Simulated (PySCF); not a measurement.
**How well do the runs reproduce experiment for isoxazole?**

**Experimental background.**

From NIST CCCBDB Release 22 (SRD 101), experimental dipoles, for the gas: dipole moment 2.9 D.

The results are set against them at the end.

Compound: isoxazole, C3H3NO.
Numbering: `[cH:1]1[cH:2][n:3][o:4][cH:5]1` (hydrogens: H6 on C1; H7 on C2; H8 on C5)

Cartesian coordinates in Å at the PBE0-D3(BJ)/def2-TZVP level; atoms count from 1:
```xyz
8
C3H3NO angstrom
C     -0.8563    0.7526    0.3752
C      0.1996   -0.1902    0.3507
N     -0.2382   -1.4105    0.2252
O     -1.6063   -1.3089    0.1616
C     -1.9551   -0.0259    0.2514
H     -0.8038    1.8236    0.4683
H      1.2641   -0.0204    0.4211
H     -3.0126    0.1829    0.2131
```

Runs made with PySCF (gas phase, on this PBE0-D3(BJ)/def2-TZVP geometry; no spin–orbit coupling):

```tsv
level	job	basis functions	wall time
PBE0-D3(BJ)/def2-TZVP, grid level 2	geometry optimisation from a GFN2-xTB start shaken at random	173	61 s
B97-2/pcSseg-2	shieldings, ring-centre shieldings	222	13 s
KT3/pcSseg-2	shieldings, ring-centre shieldings	222	21 s
PBE0/pcSseg-2	shieldings, ring-centre shieldings, charges and field gradients, density and orbital grids written	222	18 s
wB97X-D/pcSseg-2	shieldings, ring-centre shieldings	222	18 s
CAM-B3LYP/aug-cc-pVTZ	10 singlets by full TDDFT, 4 Tamm–Dancoff triplets, polarisability	299	38 s
PBE0/aug-cc-pVTZ	10 singlets by full TDDFT, 4 Tamm–Dancoff triplets, polarisability, dynamic polarisability, density and orbital grids written	299	38 s
wB97X-D/aug-cc-pVTZ	10 singlets by full TDDFT, 4 Tamm–Dancoff triplets, polarisability, ΔSCF ions	299	1.8 min
```

Hardware: an Arm Neoverse V2 with one thread (shared host).

**Comparison with experiment**

**Dipole moment.** Measured: 2.9 D (NIST CCCBDB Release 22 (SRD 101), experimental dipoles).

```json
{"level": "PBE0-D3(BJ)/def2-TZVP", "computed (D)": "2.93", "computed − measured (D)": "+0.03", "% (from the printed values)": "+1"}
{"level": "B97-2/pcSseg-2", "computed (D)": "2.96", "computed − measured (D)": "+0.06", "% (from the printed values)": "+2"}
{"level": "KT3/pcSseg-2", "computed (D)": "2.81", "computed − measured (D)": "-0.09", "% (from the printed values)": "-3"}
{"level": "PBE0/pcSseg-2", "computed (D)": "2.98", "computed − measured (D)": "+0.08", "% (from the printed values)": "+3"}
{"level": "wB97X-D/pcSseg-2", "computed (D)": "3.02", "computed − measured (D)": "+0.12", "% (from the printed values)": "+4"}
{"level": "CAM-B3LYP/aug-cc-pVTZ", "computed (D)": "3.06", "computed − measured (D)": "+0.16", "% (from the printed values)": "+6"}
{"level": "PBE0/aug-cc-pVTZ", "computed (D)": "2.95", "computed − measured (D)": "+0.05", "% (from the printed values)": "+2"}
{"level": "wB97X-D/aug-cc-pVTZ", "computed (D)": "2.99", "computed − measured (D)": "+0.09", "% (from the printed values)": "+3"}
```

Closest is PBE0-D3(BJ)/def2-TZVP (+0.03 D), furthest CAM-B3LYP/aug-cc-pVTZ (+0.16 D); one molecule doesn't rank methods. The computed dipoles belong to one fixed geometry; measured ones are averaged over vibrations unless marked μe. Magnitudes are compared, not signs.

No measured geometry was used, and the causes of the misses weren't examined.
